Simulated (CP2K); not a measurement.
# A workflow on C3H6O2 (methyl acetate)

Wanted: a structure relaxation (MNDO), then molecular dynamics (MNDO) of C3H6O2 (methyl acetate). 

Program for the calculation: CP2K 2026.2.

1 further run of the same task is left out (set aside as unsound or not needed).

**Measured values to compare with.**

CRC Handbook of Chemistry and Physics quotes, for the gas at 298.15 K: heat of formation -98.8 kcal/mol.

The runs below are set against these values where they give the same quantity.

## (1) The molecule

The species is C3H6O2 (11 atoms), meant as a singlet with charge 0. As SMILES, `COC(C)=O`. Geometry: relaxed at PBE0-D4/def2-TZVP. This is one conformer, not always the lowest. The run starts from this shape.

Bond lengths: C1–O2 1.423 Å, O2–C3 1.341 Å, C3–C4 1.498 Å, C3–O5 1.201 Å, C1–H6 1.091 Å, C1–H7 1.091 Å, C1–H8 1.088 Å, C4–H9 1.092 Å, C4–H10 1.087 Å, C4–H11 1.092 Å. Some angles: C1–O2–C3 115.2°, O2–C3–C4 111.1°, O2–C3–O5 123.3°, C4–C3–O5 125.6°, O2–C1–H6 110.7°, O2–C1–H7 110.7°, O2–C1–H8 105.9°, C3–C4–H9 109.9°, C3–C4–H10 109.5°, C3–C4–H11 109.9°.

## (2) A structure relaxation at MNDO (run 1)

gas.inp reads:

```
&FORCE_EVAL
   METHOD QS
   &DFT
      CHARGE 0
      MULTIPLICITY 1
      &QS
         METHOD MNDO
         EPS_DEFAULT 1.0E-10
         &SE
            &COULOMB
               CUTOFF [angstrom] 50
               RC_RANGE [angstrom] 0
            &END
            &EXCHANGE
               CUTOFF [angstrom] 50
               RC_RANGE [angstrom] 0
            &END
         &END
      &END
      &POISSON
         PERIODIC NONE
         POISSON_SOLVER ANALYTIC
      &END
      &SCF
         SCF_GUESS ATOMIC
         EPS_SCF 1.0E-06
         MAX_SCF 80
         ADDED_MOS 8
         &DIAGONALIZATION
            ALGORITHM STANDARD
         &END
         &MIXING
            METHOD DIRECT_P_MIXING
            ALPHA 0.4
         &END
      &END
      &PRINT
         &MOMENTS
            PERIODIC F
            REFERENCE COM
            MAX_MOMENT 1
         &END
         &MULLIKEN OFF
         &END
         &HIRSHFELD OFF
         &END
      &END
   &END
   &SUBSYS
      &CELL
         ABC [angstrom] 14.6 13.7 12.2
         PERIODIC NONE
      &END
      &COORD
         SCALED T
         C    0.40533904   0.58098540   0.53881557
         O    0.45985274   0.49613869   0.52207787
         C    0.53999658   0.51150365   0.47118443
         C    0.59201027   0.41806569   0.45766803
         O    0.56514041   0.59060584   0.44125000
         H    0.44177055   0.63408759   0.58920082
         H    0.38805137   0.61499270   0.46065164
         H    0.34368836   0.55611679   0.58036475
         H    0.60517466   0.38551095   0.53779918
         H    0.65631164   0.43249635   0.41580738
         H    0.55125685   0.36591241   0.41079918
      &END
   &END
&END

&MOTION
   &GEO_OPT
      OPTIMIZER LBFGS
      MAX_ITER 100
      MAX_FORCE 4.5E-04
      RMS_FORCE 3.0E-04
   &END
   &PRINT
      &TRAJECTORY
         &EACH
            GEO_OPT 1
         &END
      &END
      &FORCES ON
         &EACH
            GEO_OPT 1
         &END
      &END
      &RESTART OFF
      &END
      &RESTART_HISTORY OFF
      &END
   &END
&END

&GLOBAL
   PROJECT gas
   RUN_TYPE GEO_OPT
   PRINT_LEVEL LOW
&END
```

The run is started by

```bash
OMP_NUM_THREADS=1 cp2k.psmp gas.inp > gas.out
```

What it wrote:

```text
CP2K| version string:                                       CP2K version 2026.2
 CP2K| Input file name                                                   gas.inp

 GLOBAL| Basis set file name                                           BASIS_SET
 GLOBAL| Potential file name                                           POTENTIAL
 GLOBAL| Coordinate file name                                      __STD_INPUT__
 GLOBAL| Method name                                                        CP2K
 GLOBAL| Project name                                                        gas
 GLOBAL| Run type                                                        GEO_OPT
 GLOBAL| FFT library                                                       FFTW3
 GLOBAL| Diagonalization library                                       ScaLAPACK
 GLOBAL| Global print level                                                  LOW
 GLOBAL| Total number of message passing processes                             1
 GLOBAL| Number of threads for this process                                    1
 GLOBAL| CPU model name                                 Intel(R) Xeon(R) 6975P-C

 GENERATE|  Preliminary Number of Bonds generated:                             0
 GENERATE|  Achieved consistency in connectivity generation.

                                   2008 - 2015

 SEMIEMPIRICAL|                             Coulomb Integral cutoff/taper values
 SEMIEMPIRICAL| Cutoff [a.u.]                                             94.486
 SEMIEMPIRICAL| Taper  [a.u.]                                             94.486
 SEMIEMPIRICAL| Range  [a.u.]                                              0.000

 SEMIEMPIRICAL|                            Exchange Integral cutoff/taper values
 SEMIEMPIRICAL| Cutoff [a.u.]                                             94.486
 SEMIEMPIRICAL| Taper  [a.u.]                                             94.486
 SEMIEMPIRICAL| Range  [a.u.]                                              0.000

 TOTAL NUMBERS AND MAXIMUM NUMBERS

  Total number of            - Atomic kinds:                                   3
                             - Atoms:                                         11
                             - Shell sets:                                    16
                             - Shells:                                        16
                             - Primitive Cartesian functions:                 96
                             - Cartesian basis functions:                     26
                             - Spherical basis functions:                     26

  Maximum angular momentum of the orbital basis functions:                     1

 SCF PARAMETERS         Density guess:                                    ATOMIC
                        --------------------------------------------------------
                        max_scf:                                              80
                        max_scf_history:                                       0
                        max_diis:                                              4
                        --------------------------------------------------------
                        eps_scf:                                        1.00E-06
                        eps_scf_history:                                0.00E+00
                        eps_diis:                                       1.00E-01
                        eps_eigval:                                     1.00E-05
                        --------------------------------------------------------
                        level_shift [a.u.]:                             0.000000
                        added MOs                                         8    0
                        --------------------------------------------------------
                        Mixing method:                           DIRECT_P_MIXING
                        --------------------------------------------------------
                        No outer SCF

 *******************************************************************************
 ***                     STARTING GEOMETRY OPTIMIZATION                      ***
 ***                                 L-BFGS                                  ***
 *******************************************************************************

 L-BFGS| RUNNING THE L-BFGS-B CODE
 L-BFGS| Machine precision = 2.220D-16

 L-BFGS| N =           33    M =            5
 L-BFGS| This problem is unconstrained.

 L-BFGS| At X0         0 variables are exactly at the bounds

 --------------------------
 OPTIMIZATION STEP:      1
 --------------------------

 Extrapolation method: initial_guess

 Number of electrons:                                                         30
 Number of occupied orbitals:                                                 15
 Number of molecular orbitals:                                                23

 Number of orbital functions:                                                 26
 Number of independent orbital functions:                                     26

 SCF WAVEFUNCTION OPTIMIZATION

[... 19 lines left out ...]
  *** SCF run converged in    16 steps ***
[... 65 lines left out ...]
 SE_DIPOLE| Dipole type                                             non-periodic
[... 52 lines left out ...]
 SE_DIPOLE| Derivative [a.u.]       0.00000000       0.00000000       0.00000000
[... 62 lines left out ...]
  *** SCF run converged in    13 steps ***
[... 34 lines left out ...]
 OPT| RMS step size is converged                                              NO
[... 55 lines left out ...]
 SE_DIPOLE| Moment [Debye]          0.51650787       1.44295527      -0.50146088
[... 47 lines left out ...]
  Step     Update method      Time    Convergence         Total energy    Change
[... 47 lines left out ...]
 OPT| Convergence limit for RMS step size                           0.0015000000
[... 53 lines left out ...]
 SE_DIPOLE| Moment [a.u.]           0.19602794       0.58942468      -0.19745557
[... 29 lines left out ...]
 OPT| RMS gradient is converged                                               NO
[... 63 lines left out ...]
 OPT| Maximum step size is converged                                          NO
[... 56 lines left out ...]
 SE_DIPOLE| Dipole type                                             non-periodic
[... 29 lines left out ...]
 OPT| Convergence limit for RMS gradient                            0.0003000000
[... 63 lines left out ...]
 OPT| Convergence limit for maximum step size                       0.0030000000
[... 54 lines left out ...]
  Heat of formation [kcal/mol]:                               -93.44455826525868
[... 28 lines left out ...]
 OPT| Maximum gradient is converged                                           NO
[... 58 lines left out ...]
 OPT| Total energy [hartree]                                      -40.9270816188
[... 56 lines left out ...]
  Total energy [eV]:                                        -1113.68430207077427
[... 30 lines left out ...]
 OPT| Convergence limit for maximum gradient                        0.0004500000
[... 50 lines left out ...]
 SE_DIPOLE| Derivative [a.u.]       0.00000000       0.00000000       0.00000000
[... 57 lines left out ...]
  *** SCF run converged in     8 steps ***
[... 34 lines left out ...]
 OPT| RMS step size is converged                                              NO
[... 51 lines left out ...]
 SE_DIPOLE| Moment [Debye]          0.65237826       1.50714683      -0.58066245
[... 47 lines left out ...]
  Step     Update method      Time    Convergence         Total energy    Change
[... 45 lines left out ...]
 OPT| Convergence limit for RMS step size                           0.0015000000
[... 52 lines left out ...]
 SE_DIPOLE| Moment [a.u.]           0.26399173       0.58961546      -0.23155523
[... 29 lines left out ...]
 OPT| RMS gradient is converged                                               NO
[... 61 lines left out ...]
 OPT| Maximum step size is converged                                         YES
[... 53 lines left out ...]
 SE_DIPOLE| Dipole type                                             non-periodic
[... 29 lines left out ...]
 OPT| Convergence limit for RMS gradient                            0.0003000000
[... 61 lines left out ...]
 OPT| Convergence limit for maximum step size                       0.0030000000
[... 52 lines left out ...]
  Heat of formation [kcal/mol]:                               -93.69554299543941
[... 28 lines left out ...]
 OPT| Maximum gradient is converged                                           NO
[... 57 lines left out ...]
 OPT| Total energy [hartree]                                      -40.9274620519
[... 55 lines left out ...]
  Total energy [eV]:                                        -1113.69316551284987
[... 30 lines left out ...]
 OPT| Convergence limit for maximum gradient                        0.0004500000
[... 49 lines left out ...]
 SE_DIPOLE| Derivative [a.u.]       0.00000000       0.00000000       0.00000000
[... 58 lines left out ...]
  *** SCF run converged in     9 steps ***
[... 34 lines left out ...]
 OPT| RMS step size is converged                                              NO
[... 51 lines left out ...]
 SE_DIPOLE| Moment [Debye]          0.68662317       1.49949087      -0.59653167
[... 47 lines left out ...]
  Step     Update method      Time    Convergence         Total energy    Change
[... 10 lines left out ...]
  *** SCF run converged in     8 steps ***

  Core-core repulsion energy [eV]:                           2369.97416723544211
  Core Hamiltonian energy [eV]:                             -1779.13047070142670
  Two-electron integral energy [eV]:                        -3409.07490867392562
  Electronic energy [eV]:                                   -3483.66792503838951

  Total energy [eV]:                                        -1113.69375780294718

  Atomic reference energy [eV]:                              1109.62954279898054
  Heat of formation [kcal/mol]:                               -93.72303192375557

 SE_DIPOLE| Dipole type                                             non-periodic
 SE_DIPOLE| Moment [a.u.]           0.26916403       0.58988747      -0.23419088
 SE_DIPOLE| Moment [Debye]          0.68414666       1.49934425      -0.59525378
 SE_DIPOLE| Derivative [a.u.]       0.00000000       0.00000000       0.00000000

 ENERGY| Total FORCE_EVAL ( QS ) energy [hartree]            -40.927494304360870

 L-BFGS| At iterate   26    f= -4.09275D+01    |proj g|=  3.78990D-04

 OPT| **************************************************************************
 OPT| Step number                                                             26
 OPT| Optimization method                                                  LBFGS
 OPT| Total energy [hartree]                                      -40.9274943044
 OPT| Effective energy change [hartree]                            -0.0000016750
 OPT| Decrease in energy                                                     YES
 OPT| Used time [s]                                                        0.013
 OPT|
 OPT| Maximum step size                                             0.0010134501
 OPT| Convergence limit for maximum step size                       0.0030000000
 OPT| Maximum step size is converged                                         YES
 OPT|
 OPT| RMS step size                                                 0.0004571234
 OPT| Convergence limit for RMS step size                           0.0015000000
 OPT| RMS step size is converged                                             YES
 OPT|
 OPT| Maximum gradient                                              0.0003789897
 OPT| Convergence limit for maximum gradient                        0.0004500000
 OPT| Maximum gradient is converged                                          YES
 OPT|
 OPT| RMS gradient                                                  0.0001358957
 OPT| Convergence limit for RMS gradient                            0.0003000000
 OPT| RMS gradient is converged                                              YES
 OPT| **************************************************************************
 OPT| Estimated peak process memory after this step [MiB]                    188

 *******************************************************************************
 ***                    GEOMETRY OPTIMIZATION COMPLETED                      ***
 *******************************************************************************

 write_final_structure: Optimization converged, writing XYZ file gladly:
  gas-FINAL-1_26.xyz

 write_final_structure: Optimization converged, writing CIF file gladly:
  gas-FINAL-1_26.cif

 write_final_structure: Done!

                    Reevaluating energy at the minimum

 Extrapolation method: ASPC

 Number of electrons:                                                         30
 Number of occupied orbitals:                                                 15
 Number of molecular orbitals:                                                23

 Number of orbital functions:                                                 26
 Number of independent orbital functions:                                     26

 SCF WAVEFUNCTION OPTIMIZATION

  Step     Update method      Time    Convergence         Total energy    Change
  ------------------------------------------------------------------------------
     1 P_Mix/Diag. 0.40E+00    0.0     0.00036163       -40.9274921500 -4.09E+01
     2 P_Mix/Diag. 0.40E+00    0.0     0.00026887       -40.9274928354 -6.85E-07
     3 DIIS/Diag.  0.36E-04    0.0     0.00032269       -40.9274933282 -4.93E-07
     4 DIIS/Diag.  0.16E-04    0.0     0.00003588       -40.9274943008 -9.73E-07
     5 DIIS/Diag.  0.25E-04    0.0     0.00002484       -40.9274942945  6.30E-09
     6 DIIS/Diag.  0.18E-04    0.0     0.00007086       -40.9274942991 -4.54E-09
     7 DIIS/Diag.  0.26E-06    0.0     0.00000061       -40.9274943044 -5.28E-09

  *** SCF run converged in     7 steps ***

  Core-core repulsion energy [eV]:                           2369.97416723544211
  Core Hamiltonian energy [eV]:                             -1779.13036086221587
  Two-electron integral energy [eV]:                        -3409.07512835239095
  Electronic energy [eV]:                                   -3483.66792503841089

  Total energy [eV]:                                        -1113.69375780296900

  Atomic reference energy [eV]:                              1109.62954279898054
  Heat of formation [kcal/mol]:                               -93.72303192425942

 SE_DIPOLE| Dipole type                                             non-periodic
 SE_DIPOLE| Moment [a.u.]           0.26916380       0.58988790      -0.23419085
 SE_DIPOLE| Moment [Debye]          0.68414608       1.49934534      -0.59525372
 SE_DIPOLE| Derivative [a.u.]       0.00000000       0.00000000       0.00000000

 ENERGY| Total FORCE_EVAL ( QS ) energy [hartree]            -40.927494304360280

 MEMORY| Estimated peak process memory [MiB]                                 188

 -------------------------------------------------------------------------------
 -                                                                             -
 -                                T I M I N G                                  -
 -                                                                             -
 -------------------------------------------------------------------------------
 SUBROUTINE                       CALLS  ASD         SELF TIME        TOTAL TIME
                                MAXIMUM       AVERAGE  MAXIMUM  AVERAGE  MAXIMUM
 CP2K                                 1  1.0    0.003    0.003    0.466    0.466
 cp_geo_opt                           1  2.0    0.000    0.000    0.459    0.459
 geoopt_lbfgs                         1  3.0    0.001    0.001    0.459    0.459
 cp_eval_at                          29  5.0    0.003    0.003    0.451    0.451
 cp_opt_gopt_step                    26  4.0    0.003    0.003    0.448    0.448
 qs_forces                           28  6.0    0.001    0.001    0.437    0.437
 qs_energies                         29  6.9    0.001    0.001    0.409    0.409
 scf_env_do_scf                      29  7.9    0.001    0.001    0.362    0.362
 scf_env_do_scf_inner_loop          292  9.0    0.013    0.013    0.362    0.362
 qs_scf_new_mos                     292 10.0    0.002    0.002    0.259    0.259
 calculate_dm_sparse                320 10.9    0.001    0.001    0.155    0.155
 cp_dbcsr_plus_fm_fm_t              320 11.9    0.002    0.002    0.153    0.153
 dbcsr_multiply_generic             320 12.9    0.007    0.007    0.115    0.115
 rebuild_ks_matrix                  320 10.7    0.000    0.000    0.083    0.083
 build_se_fock_matrix               320 11.7    0.002    0.002    0.083    0.083
 -------------------------------------------------------------------------------

 -------------------------------------------------------------------------------
```

Wall time 1.3 s (1 thread of Intel Xeon 6975P-C (Granite Rapids), shared host); peak memory 0.19 GiB.

The path in brief:

```
step  energy from the first frame kept (eV)  largest force (eV/Å)
   1                                 0.0000                2.4571
   3                                -0.0800                0.7731
   5                                -0.1509                0.7463
   7                                -0.2056                0.4887
   9                                -0.2185                0.3014
  11                                -0.2211                0.1889
  13                                -0.2243                0.2919
  15                                -0.2263                0.3317
  17                                -0.2278                0.0899
  19                                -0.2288                0.2999
  21                                -0.2297                0.0689
  23                                -0.2303                0.1003
  25                                -0.2305                0.0382
  27                                -0.2305                0.0198
```

After the run. Bond lengths: C1–O2 1.404 Å, O2–C3 1.362 Å, C3–C4 1.524 Å, C3–O5 1.228 Å, C1–H6 1.116 Å, C1–H7 1.116 Å, C1–H8 1.116 Å, C4–H9 1.108 Å, C4–H10 1.108 Å, C4–H11 1.108 Å. Some angles: C1–O2–C3 125.5°, O2–C3–C4 113.5°, O2–C3–O5 120.0°, C4–C3–O5 126.5°, O2–C1–H6 112.3°, O2–C1–H7 112.3°, O2–C1–H8 106.5°, C3–C4–H9 110.7°, C3–C4–H10 110.4°, C3–C4–H11 110.8°.

(Continued in part 2 of 2.)
